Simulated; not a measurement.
BaO (rock salt, Fm-3m), r²SCAN in a plane-wave PAW code, all energies at zero smearing, with the estimated change up to a 700 eV cutoff added, with one set of potentials and settings (totals compare only within such a set). Cell of 2 atoms (1 Ba, 1 O): -6535.966 eV.

| element | reference phase | E (eV/atom) |
|---|---|---|
| Ba | Im-3m, 1 atoms in the cell | -5964.4614 |
| O | C2/m, 4 atoms in the cell, spin-polarised | -566.0281 |

Formation energy per atom, worked out: (-6535.966 − 1×(-5964.4614) − 1×(-566.0281))/2 = -2.738 eV/atom (-264 kJ per mol of atoms), at 0 K, without zero-point energy or fitted corrections.

Measured, for comparison: ΔH_f (eV/atom) -2.84 [room temperature; 298 K; as given in arXiv:1811.08952] against -2.74. The calculation is for a static lattice.

The cell was relaxed with r²SCAN under the symmetry of its start; phonons on a q-mesh show no instability. The references are the lowest solids computed at this level, not always the standard phases (solids in place of the gases). Spin–orbit coupling is left out wherever it is not named.

Potentials: the later of the program's two PAW sets.
